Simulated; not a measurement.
# Data sheet: Ga2Se3 (DFT)

Ga2Se3:
```xyz
10
Lattice="3.4026 5.9917 0.0000 -3.4026 5.9917 0.0000 -2.1575 0.0000 6.4134" Properties=species:S:1:pos:R:3 pbc="T T T"
Ga    -0.8745     2.9868     3.2392
Ga     0.2043     8.9967     0.0325
Ga    -1.0870     7.0149     3.2135
Ga    -0.0083     4.9686     0.0068
Se    -0.8057     6.9230     5.6869
Se     0.2730     5.0605     2.4803
Se    -3.2805     7.0253     2.3244
Se    -4.3592     4.9582     5.5311
Se     0.1328     9.0795     2.5159
Se    -0.9459     2.9040     5.7226
```

Space group Cc (No. 9); conventional cell a = 6.8053 Å, b = 11.9835 Å, c = 6.7665 Å, α = 90.00°, β = 108.59°, γ = 90.00°.

Method: DFT-PBE with PAW potentials. Geometry: relaxed at this level of theory. Other levels are named where they apply.

**Cell and energy**

```yaml
volume_per_atom: 26.15 Å³
density: 4.78 g/cm³
Formation energy from the elements (no fitted shifts): -0.59 eV/atom
```

**Electronic structure**

```yaml
band_gap: 1.04 eV (direct)
valence_band_maximum: at Γ
conduction_band_minimum: at Γ
```

Measured values beside these (the calculation is for a static lattice, so differences also hold thermal and zero-point effects unless the basis says static lattice):

```tsv
quantity	measured	PBE	basis and source
gap (eV)	2.05	1.04 (no spin–orbit coupling)	compiled measured gap; kind and temperature not stated; temperature not stated; as given in Manish Kothakonda, Aaron D. Kaplan, Eric B. Isaacs et al., ACS Materials Au (2022), arXiv:2208.02841
```

The first step of the workflow began from a Materials Project structure, measured or hypothetical; the Crystallography Open Database files this formula in space group No. 9, but the cells were not matched. Its standing as an ambient phase is unchecked. Symmetry was held in the PBE relaxation; whether a distortion lowers the energy is not shown. The references are the lowest solids computed at this level, not always the standard phases. Scalar-relativistic: spin–orbit coupling is off unless named, which matters more the heavier the elements.

Potentials: the earlier of the program's two PAW sets.
